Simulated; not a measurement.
# AlS (doublet): PBE, r2SCAN, PBE0, B3LYP, wB97M-V, B2PLYP, RPA-PBE over vertical spin and charge gaps, cc-pVDZ

How well do these functionals follow the top wave-function level for AlS (doublet) over vertical spin and charge gaps?

The runs use an electronic-structure code, Gaussian basis; cc-pVDZ, all electrons in the functionals, frozen cores in the correlation of double hybrids and RPA.

To be run: PBE, r2SCAN, PBE0, B3LYP, wB97M-V, B2PLYP, RPA-PBE, at charge 0, doublet; charge 0, quartet; charge 1, triplet.

7 further runs of the same task are left out: 4 for a known fault of the program, 3 set aside as unsound or not needed.

**1. The system**

The geometry is a PBE0/def2-TZVP stationary point (not a proven minimum).

2 atoms, charge 0, spin multiplicity 2.

Atoms are counted from 1 here; the program's logs count them from 0.

Bond lengths: Al1–S2 2.032 Å.

No dispersion term is added; wB97M-V holds VV10 nonlocal correlation. B3LYP takes the VWN-RPA correlation.

The geometry shown and the zero of energy belong to the point charge 0, doublet. The yardstick, FCI, and other wave-function levels (R restricted, U unrestricted, valence and pair active spaces) come from earlier runs.

**2. PBE, charge 0, doublet**

Input file in.yaml:

```yaml
crystal:
  periodic: [false, false, false]
  atoms:
    - {symbol: Al, position_ang: [0.000000, 0.000000, 0.000000]}
    - {symbol: S, position_ang: [0.000000, 0.000000, 2.031600]}
basis:
  gaussian: {orbitals: cc-pVDZ}
magnetization: {spin_polarized: true, initial_magnetization: 1}
hamiltonian: {xc: {name: PBE}}
output: {orbitals: {seedname: orbitals}}
```

The run is started by

```sh
dft run in.yaml --threads 1 --pin off --events-out ev --progress --plain --max-ram 3956MiB --backend cpu
```

Log:

```text
Functional definition: PBE
  name "PBE"
  cite "Perdew, Burke & Ernzerhof, Phys. Rev. Lett. 77, 3865 (1996) doi:10.1103/PhysRevLett.77.3865"
  parent pbe
  parameter kappa = 0.804
  parameter beta = 0.06672455060314922
  exchange = pbe_x(kappa = kappa, mu = beta*pi^2/3)
  correlation = pbe_c(beta = beta)
374 factors; integrals over basis functions are off by at most 6.6e-4 eV
mean field evaluation 1: about -17420.0131 eV, gradient 2.1e1 eV
mean field evaluation 2: about -17352.0844 eV, gradient 7.9e1 eV
mean field evaluation 4: about -17423.4085 eV, gradient 6.1e0 eV
mean field evaluation 8: about -17423.7164 eV, gradient 5.3e-2 eV
mean field evaluation 16: about -17421.4966 eV, gradient 9.7e0 eV
mean field -17423.71639717 eV, -640.3097673770 hartree, gradient 3.9e-5 eV, S^2 0.754319; 3 other end points of the search recorded, 0 dependent functions left out
reference -17423.71642340 eV, -640.3097683408 hartree; 15, 14 occupied and 21, 22 virtual orbitals, 374 factors
Total energy: -17423.71642340 eV, -640.3097683408 hartree
```

It took 1 s on 1 thread of AMD EPYC 7R13, shared host.

From the report: ⟨S²⟩ of the determinant 0.754 (pure doublet: 0.75).

**3. PBE, charge 0, quartet**

in.yaml, as its differences from that of step 2:

```diff
@@ -7,3 +7,3 @@
   gaussian: {orbitals: cc-pVDZ}
-magnetization: {spin_polarized: true, initial_magnetization: 1}
+magnetization: {spin_polarized: true, initial_magnetization: 3}
 hamiltonian: {xc: {name: PBE}}
```

The command is unchanged.

Log, cut to the lines that bear on the results:

```text
Functional definition: PBE
  name "PBE"
  cite "Perdew, Burke & Ernzerhof, Phys. Rev. Lett. 77, 3865 (1996) doi:10.1103/PhysRevLett.77.3865"
  parent pbe
[...]
374 factors; integrals over basis functions are off by at most 6.6e-4 eV
[...]
mean field -17420.26854429 eV, -640.1830611204 hartree, gradient 1.4e-5 eV, S^2 3.753210; 10 other end points of the search recorded, 0 dependent functions left out
reference -17420.26857369 eV, -640.1830622010 hartree; 16, 13 occupied and 20, 23 virtual orbitals, 374 factors
Total energy: -17420.26857369 eV, -640.1830622010 hartree
```

Wall time 3.5 s (1 thread of AMD EPYC 7R13, shared host).

From the report: ⟨S²⟩ of the determinant 3.753 (pure quartet: 3.75).

From charge 0, doublet: +3.448 eV.

**4. PBE, charge 1, triplet**

in.yaml, as its differences from that of step 3:

```diff
@@ -7,3 +7,4 @@
   gaussian: {orbitals: cc-pVDZ}
-magnetization: {spin_polarized: true, initial_magnetization: 3}
+total_charge: 1
+magnetization: {spin_polarized: true, initial_magnetization: 2}
 hamiltonian: {xc: {name: PBE}}
```

The command is unchanged.

Log:

```text
Functional definition: PBE
  name "PBE"
  cite "Perdew, Burke & Ernzerhof, Phys. Rev. Lett. 77, 3865 (1996) doi:10.1103/PhysRevLett.77.3865"
  parent pbe
  parameter kappa = 0.804
  parameter beta = 0.06672455060314922
  exchange = pbe_x(kappa = kappa, mu = beta*pi^2/3)
  correlation = pbe_c(beta = beta)
374 factors; integrals over basis functions are off by at most 6.6e-4 eV
mean field evaluation 1: about -17409.2372 eV, gradient 2.5e1 eV
mean field evaluation 2: about -17366.2589 eV, gradient 6.9e1 eV
mean field evaluation 4: about -17414.1222 eV, gradient 4.9e0 eV
mean field evaluation 8: about -17414.3264 eV, gradient 1.2e-2 eV
mean field evaluation 16: about -17414.1868 eV, gradient 3.7e0 eV
mean field evaluation 32: about -17412.2279 eV, gradient 1.9e0 eV
mean field -17414.32644935 eV, -639.9646931592 hartree, gradient 8.2e-5 eV, S^2 2.002951; 6 other end points of the search recorded, 0 dependent functions left out
reference -17414.32648021 eV, -639.9646942933 hartree; 15, 13 occupied and 21, 23 virtual orbitals, 374 factors
Total energy: -17414.32648021 eV, -639.9646942933 hartree
```

Wall time 1.3 s (1 thread of AMD EPYC 7R13, shared host).

From the report: ⟨S²⟩ of the determinant 2.003 (pure triplet: 2.00).

From charge 0, doublet: +9.390 eV.

**5. r2SCAN, charge 0, doublet**

Input file in.yaml:

```yaml
crystal:
  periodic: [false, false, false]
  atoms:
    - {symbol: Al, position_ang: [0.000000, 0.000000, 0.000000]}
    - {symbol: S, position_ang: [0.000000, 0.000000, 2.031600]}
basis:
  gaussian: {orbitals: cc-pVDZ}
magnetization: {spin_polarized: true, initial_magnetization: 1}
hamiltonian: {xc: {name: r2SCAN}}
```

Launched as before.

Log, cut to the lines that bear on the results:

```text
Functional definition: r2SCAN
  name "r2SCAN"
  cite "Furness, Kaplan, Ning, Perdew & Sun, J. Phys. Chem. Lett. 11, 8208 (2020) doi:10.1021/acs.jpclett.0c02405"
  cite "Furness, Kaplan, Ning, Perdew & Sun, J. Phys. Chem. Lett. 11, 9248 (2020) doi:10.1021/acs.jpclett.0c03077"
  parent r2scan
[...]
374 factors; integrals over basis functions are off by at most 6.6e-4 eV
[...]
mean field -17430.56767603 eV, -640.5615472308 hartree, gradient 1.1e-5 eV, S^2 0.757197; 5 other end points of the search recorded, 0 dependent functions left out
reference -17430.56768681 eV, -640.5615476270 hartree; 15, 14 occupied and 21, 22 virtual orbitals, 374 factors
Total energy: -17430.56768681 eV, -640.5615476270 hartree
```

It took 2.9 s on 1 thread of AMD EPYC 7R13, shared host.

From the report: ⟨S²⟩ of the determinant 0.757 (pure doublet: 0.75).

**6. r2SCAN, charge 0, quartet**

in.yaml, as its differences from that of step 5:

```diff
@@ -7,3 +7,3 @@
   gaussian: {orbitals: cc-pVDZ}
-magnetization: {spin_polarized: true, initial_magnetization: 1}
+magnetization: {spin_polarized: true, initial_magnetization: 3}
 hamiltonian: {xc: {name: r2SCAN}}
```

Same command.

Log, cut to the lines that bear on the results:

```text
Functional definition: r2SCAN
  name "r2SCAN"
  cite "Furness, Kaplan, Ning, Perdew & Sun, J. Phys. Chem. Lett. 11, 8208 (2020) doi:10.1021/acs.jpclett.0c02405"
  cite "Furness, Kaplan, Ning, Perdew & Sun, J. Phys. Chem. Lett. 11, 9248 (2020) doi:10.1021/acs.jpclett.0c03077"
  parent r2scan
[...]
374 factors; integrals over basis functions are off by at most 6.6e-4 eV
[...]
mean field -17427.28477952 eV, -640.4409030096 hartree, gradient 5.6e-6 eV, S^2 3.756285; 7 other end points of the search recorded, 0 dependent functions left out
reference -17427.28479107 eV, -640.4409034340 hartree; 16, 13 occupied and 20, 23 virtual orbitals, 374 factors
Total energy: -17427.28479107 eV, -640.4409034340 hartree
```

Wall time 7.5 s (1 thread of AMD EPYC 7R13, shared host).

From the report: ⟨S²⟩ of the determinant 3.756 (pure quartet: 3.75).

From charge 0, doublet: +3.283 eV.

**7. r2SCAN, charge 1, triplet**

in.yaml, as its differences from that of step 6:

```diff
@@ -7,3 +7,5 @@
   gaussian: {orbitals: cc-pVDZ}
-magnetization: {spin_polarized: true, initial_magnetization: 3}
+total_charge: 1
+magnetization: {spin_polarized: true, initial_magnetization: 2}
 hamiltonian: {xc: {name: r2SCAN}}
+output: {forces: true}
```

Launched as before.

Log, cut to the lines that bear on the results:

```text
Functional definition: r2SCAN
  name "r2SCAN"
  cite "Furness, Kaplan, Ning, Perdew & Sun, J. Phys. Chem. Lett. 11, 8208 (2020) doi:10.1021/acs.jpclett.0c02405"
  cite "Furness, Kaplan, Ning, Perdew & Sun, J. Phys. Chem. Lett. 11, 9248 (2020) doi:10.1021/acs.jpclett.0c03077"
  parent r2scan
[...]
374 factors; integrals over basis functions are off by at most 6.6e-4 eV
[...]
mean field -17421.21043209 eV, -640.2176748589 hartree, gradient 2.6e-5 eV, S^2 2.006341; 3 other end points of the search recorded, 0 dependent functions left out
[...]
reference -17421.21044370 eV, -640.2176752852 hartree; 15, 13 occupied and 21, 23 virtual orbitals, 374 factors
Total energy: -17421.21044370 eV, -640.2176752852 hartree
Atom 0 at     0.000000     0.000000     0.000000 Å, force     0.000000     0.000000    -3.070036 eV/Å
Atom 1 at     0.000000     0.000000     2.031600 Å, force    -0.000000    -0.000000     3.070036 eV/Å
Dipole moment:    -0.000000     0.000000    -0.881917 e Å
```

It took 2 s on 1 thread of AMD EPYC 7R13, shared host.

From the report: ⟨S²⟩ of the determinant 2.006 (pure triplet: 2.00).

From charge 0, doublet: +9.357 eV.

**8. PBE0, charge 0, doublet**

Input file in.yaml:

```yaml
crystal:
  periodic: [false, false, false]
  atoms:
    - {symbol: Al, position_ang: [0.000000, 0.000000, 0.000000]}
    - {symbol: S, position_ang: [0.000000, 0.000000, 2.031600]}
basis:
  gaussian: {orbitals: cc-pVDZ}
magnetization: {spin_polarized: true, initial_magnetization: 1}
hamiltonian: {xc: {name: PBE0}}
output: {orbitals: {seedname: orbitals}}
```

The command is unchanged.

Log:

```text
Functional definition: PBE0
  name "PBE0"
  cite "Adamo & Barone, J. Chem. Phys. 110, 6158 (1999) doi:10.1063/1.478522"
  cite "Perdew, Burke & Ernzerhof, Phys. Rev. Lett. 77, 3865 (1996) doi:10.1103/PhysRevLett.77.3865"
  parent pbe
  parameter a = 0.25
  parameter kappa = 0.804
  parameter beta = 0.06672455060314922
  exchange = (1 - a)*pbe_x(kappa = kappa, mu = beta*pi^2/3) + a*exact_x
  correlation = pbe_c(beta = beta)
374 factors; integrals over basis functions are off by at most 6.6e-4 eV
mean field evaluation 1: about -17422.2021 eV, gradient 1.8e1 eV
mean field evaluation 2: about -17396.7506 eV, gradient 5.9e1 eV
mean field evaluation 4: about -17425.0655 eV, gradient 1.8e0 eV
mean field evaluation 8: about -17425.1331 eV, gradient 6.0e-2 eV
mean field evaluation 16: about -17425.1332 eV, gradient 1.2e-4 eV
mean field -17425.13323180 eV, -640.3618350890 hartree, gradient 1.9e-5 eV, S^2 0.756727; 1 other end points of the search recorded, 0 dependent functions left out
reference -17425.13325149 eV, -640.3618358127 hartree; 15, 14 occupied and 21, 22 virtual orbitals, 374 factors
Total energy: -17425.13325149 eV, -640.3618358127 hartree
```

It took 1 s on 1 thread of AMD EPYC 7R13, shared host.

From the report: ⟨S²⟩ of the determinant 0.757 (pure doublet: 0.75).

**9. PBE0, charge 0, quartet**

in.yaml, as its differences from that of step 8:

```diff
@@ -7,3 +7,3 @@
   gaussian: {orbitals: cc-pVDZ}
-magnetization: {spin_polarized: true, initial_magnetization: 1}
+magnetization: {spin_polarized: true, initial_magnetization: 3}
 hamiltonian: {xc: {name: PBE0}}
```

Launched as before.

Log, cut to the lines that bear on the results:

```text
Functional definition: PBE0
  name "PBE0"
  cite "Adamo & Barone, J. Chem. Phys. 110, 6158 (1999) doi:10.1063/1.478522"
  cite "Perdew, Burke & Ernzerhof, Phys. Rev. Lett. 77, 3865 (1996) doi:10.1103/PhysRevLett.77.3865"
  parent pbe
[...]
374 factors; integrals over basis functions are off by at most 6.6e-4 eV
[...]
mean field -17421.88224381 eV, -640.2423634840 hartree, gradient 1.0e-5 eV, S^2 3.754261; 4 other end points of the search recorded, 0 dependent functions left out
reference -17421.88226592 eV, -640.2423642965 hartree; 16, 13 occupied and 20, 23 virtual orbitals, 374 factors
Total energy: -17421.88226592 eV, -640.2423642965 hartree
```

Run time: 2.6 s. Hardware: 1 thread of AMD EPYC 7R13, shared host.

From the report: ⟨S²⟩ of the determinant 3.754 (pure quartet: 3.75).

From charge 0, doublet: +3.251 eV.

**10. PBE0, charge 1, triplet**

Input file in.yaml:

```yaml
crystal:
  periodic: [false, false, false]
  atoms:
    - {symbol: Al, position_ang: [0.000000, 0.000000, 0.000000]}
    - {symbol: S, position_ang: [0.000000, 0.000000, 2.031600]}
basis:
  gaussian: {orbitals: cc-pVDZ}
total_charge: 1
magnetization: {spin_polarized: true, initial_magnetization: 2}
hamiltonian: {xc: {name: PBE0}}
output: {forces: true, orbitals: {seedname: orbitals}}
```

Same command.

Log, cut to the lines that bear on the results:

```text
Functional definition: PBE0
  name "PBE0"
  cite "Adamo & Barone, J. Chem. Phys. 110, 6158 (1999) doi:10.1063/1.478522"
  cite "Perdew, Burke & Ernzerhof, Phys. Rev. Lett. 77, 3865 (1996) doi:10.1103/PhysRevLett.77.3865"
  parent pbe
[...]
374 factors; integrals over basis functions are off by at most 6.6e-4 eV
[...]
mean field -17415.85471740 eV, -640.0208559742 hartree, gradient 7.9e-5 eV, S^2 2.004904; 0 other end points of the search recorded, 0 dependent functions left out
[...]
reference -17415.85474062 eV, -640.0208568274 hartree; 15, 13 occupied and 21, 23 virtual orbitals, 374 factors
Total energy: -17415.85474062 eV, -640.0208568274 hartree
Atom 0 at     0.000000     0.000000     0.000000 Å, force    -0.000000     0.000000    -3.073744 eV/Å
Atom 1 at     0.000000     0.000000     2.031600 Å, force    -0.000000    -0.000000     3.073744 eV/Å
Dipole moment:    -0.000000     0.000000    -0.865597 e Å
```

Wall time 0.9 s (1 thread of AMD EPYC 7R13, shared host).

From the report: ⟨S²⟩ of the determinant 2.005 (pure triplet: 2.00).

From charge 0, doublet: +9.279 eV.

**11. B3LYP, charge 0, doublet**

Input file in.yaml:

```yaml
crystal:
  periodic: [false, false, false]
  atoms:
    - {symbol: Al, position_ang: [0.000000, 0.000000, 0.000000]}
    - {symbol: S, position_ang: [0.000000, 0.000000, 2.031600]}
basis:
  gaussian: {orbitals: cc-pVDZ}
magnetization: {spin_polarized: true, initial_magnetization: 1}
hamiltonian: {xc: {name: B3LYP}}
```

Launched as before.

Log, cut to the lines that bear on the results:

```text
Functional definition: B3LYP
  name "B3LYP"
  cite "Stephens, Devlin, Chabalowski & Frisch, J. Phys. Chem. 98, 11623 (1994) doi:10.1021/j100096a001"
  cite "Becke, Phys. Rev. A 38, 3098 (1988) doi:10.1103/PhysRevA.38.3098"
  cite "Lee, Yang & Parr, Phys. Rev. B 37, 785 (1988) doi:10.1103/PhysRevB.37.785"
  cite "Vosko, Wilk & Nusair, Can. J. Phys. 58, 1200 (1980) doi:10.1139/p80-159"
[...]
374 factors; integrals over basis functions are off by at most 6.6e-4 eV
[...]
mean field -17432.99639450 eV, -640.6508009885 hartree, gradient 4.3e-5 eV, S^2 0.754826; 1 other end points of the search recorded, 0 dependent functions left out
reference -17432.99656558 eV, -640.6508072754 hartree; 15, 14 occupied and 21, 22 virtual orbitals, 374 factors
Total energy: -17432.99656558 eV, -640.6508072754 hartree
```

Wall time 1 s (1 thread of AMD EPYC 7R13, shared host).

From the report: ⟨S²⟩ of the determinant 0.755 (pure doublet: 0.75).

**12. B3LYP, charge 0, quartet**

in.yaml, as its differences from that of step 11:

```diff
@@ -7,3 +7,3 @@
   gaussian: {orbitals: cc-pVDZ}
-magnetization: {spin_polarized: true, initial_magnetization: 1}
+magnetization: {spin_polarized: true, initial_magnetization: 3}
 hamiltonian: {xc: {name: B3LYP}}
```

Launched as before.

Log, cut to the lines that bear on the results:

```text
Functional definition: B3LYP
  name "B3LYP"
  cite "Stephens, Devlin, Chabalowski & Frisch, J. Phys. Chem. 98, 11623 (1994) doi:10.1021/j100096a001"
  cite "Becke, Phys. Rev. A 38, 3098 (1988) doi:10.1103/PhysRevA.38.3098"
  cite "Lee, Yang & Parr, Phys. Rev. B 37, 785 (1988) doi:10.1103/PhysRevB.37.785"
  cite "Vosko, Wilk & Nusair, Can. J. Phys. 58, 1200 (1980) doi:10.1139/p80-159"
[...]
374 factors; integrals over basis functions are off by at most 6.6e-4 eV
[...]
mean field -17429.56470415 eV, -640.5246886943 hartree, gradient 1.5e-5 eV, S^2 3.753436; 5 other end points of the search recorded, 0 dependent functions left out
reference -17429.56487655 eV, -640.5246950298 hartree; 16, 13 occupied and 20, 23 virtual orbitals, 374 factors
Total energy: -17429.56487655 eV, -640.5246950298 hartree
```

It took 3 s on 1 thread of AMD EPYC 7R13, shared host.

From the report: ⟨S²⟩ of the determinant 3.753 (pure quartet: 3.75).

From charge 0, doublet: +3.432 eV.

**13. B3LYP, charge 1, triplet**

in.yaml, as its differences from that of step 12:

```diff
@@ -7,3 +7,4 @@
   gaussian: {orbitals: cc-pVDZ}
-magnetization: {spin_polarized: true, initial_magnetization: 3}
+total_charge: 1
+magnetization: {spin_polarized: true, initial_magnetization: 2}
 hamiltonian: {xc: {name: B3LYP}}
```

Launched as before.

Log, cut to the lines that bear on the results:

```text
Functional definition: B3LYP
  name "B3LYP"
  cite "Stephens, Devlin, Chabalowski & Frisch, J. Phys. Chem. 98, 11623 (1994) doi:10.1021/j100096a001"
  cite "Becke, Phys. Rev. A 38, 3098 (1988) doi:10.1103/PhysRevA.38.3098"
  cite "Lee, Yang & Parr, Phys. Rev. B 37, 785 (1988) doi:10.1103/PhysRevB.37.785"
  cite "Vosko, Wilk & Nusair, Can. J. Phys. 58, 1200 (1980) doi:10.1139/p80-159"
[...]
374 factors; integrals over basis functions are off by at most 6.6e-4 eV
[...]
mean field -17423.69923027 eV, -640.3091365048 hartree, gradient 4.4e-5 eV, S^2 2.004197; 0 other end points of the search recorded, 0 dependent functions left out
reference -17423.69941553 eV, -640.3091433130 hartree; 15, 13 occupied and 21, 23 virtual orbitals, 374 factors
Total energy: -17423.69941553 eV, -640.3091433130 hartree
```

Run time: 0.82 s. Hardware: 1 thread of AMD EPYC 7R13, shared host.

From the report: ⟨S²⟩ of the determinant 2.004 (pure triplet: 2.00).

From charge 0, doublet: +9.297 eV.

**14. wB97M-V, charge 0, doublet**

Input file in.yaml:

```yaml
crystal:
  periodic: [false, false, false]
  atoms:
    - {symbol: Al, position_ang: [0.000000, 0.000000, 0.000000]}
    - {symbol: S, position_ang: [0.000000, 0.000000, 2.031600]}
basis:
  gaussian: {orbitals: cc-pVDZ}
magnetization: {spin_polarized: true, initial_magnetization: 1}
hamiltonian: {xc: {name: wB97M-V}}
output: {orbitals: {seedname: orbitals}}
```

Launched as before.

Log, cut to the lines that bear on the results:

```text
Functional definition: wB97M-V
  name "wB97M-V"
  cite "Mardirossian & Head-Gordon, J. Chem. Phys. 144, 214110 (2016) doi:10.1063/1.4952647"
  cite "Becke, J. Chem. Phys. 107, 8554 (1997) doi:10.1063/1.475007"
  cite "Vydrov & Van Voorhis, J. Chem. Phys. 133, 244103 (2010) doi:10.1063/1.3521275"
  # Of w^i u^j: cxij and so on, Table III.
[...]
  gx(w, u) = 1 - cx + cx01*u + cx10*w
  gss(w, u) = css00 + css04*u^4 + css10*w + css20*w^2 + css43*w^4*u^3
  gos(w, u) = cos00 + cos10*w + (cos20 + cos21*u)*w^2 + (cos60 + cos61*u)*w^6
[...]
      + integral(e_c_pw_mod_opposite_spin*gos(b97_w_opposite, b97_u_opposite)) + vv10(b, c)
374 factors; integrals over basis functions are off by at most 6.6e-4 eV
117 factors; integrals over basis functions are off by at most 2.2e-5 eV
[...]
mean field -17431.05813227 eV, -640.5795711655 hartree, gradient 1.7e-5 eV, S^2 0.754573; 1 other end points of the search recorded, 0 dependent functions left out
reference -17431.05816380 eV, -640.5795723240 hartree; 15, 14 occupied and 21, 22 virtual orbitals, 374 factors
Total energy: -17431.05816380 eV, -640.5795723240 hartree
```

It took 4.1 s on 1 thread of AMD EPYC 7R13, shared host.

From the report: ⟨S²⟩ of the determinant 0.755 (pure doublet: 0.75).

**15. wB97M-V, charge 0, quartet**

in.yaml, as its differences from that of step 14:

```diff
@@ -7,3 +7,3 @@
   gaussian: {orbitals: cc-pVDZ}
-magnetization: {spin_polarized: true, initial_magnetization: 1}
+magnetization: {spin_polarized: true, initial_magnetization: 3}
 hamiltonian: {xc: {name: wB97M-V}}
```

Same command.

Log, cut to the lines that bear on the results:

```text
Functional definition: wB97M-V
  name "wB97M-V"
  cite "Mardirossian & Head-Gordon, J. Chem. Phys. 144, 214110 (2016) doi:10.1063/1.4952647"
  cite "Becke, J. Chem. Phys. 107, 8554 (1997) doi:10.1063/1.475007"
  cite "Vydrov & Van Voorhis, J. Chem. Phys. 133, 244103 (2010) doi:10.1063/1.3521275"
  # Of w^i u^j: cxij and so on, Table III.
[...]
  gx(w, u) = 1 - cx + cx01*u + cx10*w
  gss(w, u) = css00 + css04*u^4 + css10*w + css20*w^2 + css43*w^4*u^3
  gos(w, u) = cos00 + cos10*w + (cos20 + cos21*u)*w^2 + (cos60 + cos61*u)*w^6
[...]
      + integral(e_c_pw_mod_opposite_spin*gos(b97_w_opposite, b97_u_opposite)) + vv10(b, c)
374 factors; integrals over basis functions are off by at most 6.6e-4 eV
117 factors; integrals over basis functions are off by at most 2.2e-5 eV
[...]
mean field -17427.47113099 eV, -640.4477512995 hartree, gradient 2.3e-5 eV, S^2 3.752116; 3 other end points of the search recorded, 0 dependent functions left out
reference -17427.47115945 eV, -640.4477523455 hartree; 16, 13 occupied and 20, 23 virtual orbitals, 374 factors
Total energy: -17427.47115945 eV, -640.4477523455 hartree
```

Run time: 7 s. Hardware: 1 thread of AMD EPYC 7R13, shared host.

From the report: ⟨S²⟩ of the determinant 3.752 (pure quartet: 3.75).

From charge 0, doublet: +3.587 eV.

(Continued in part 2 of 2.)
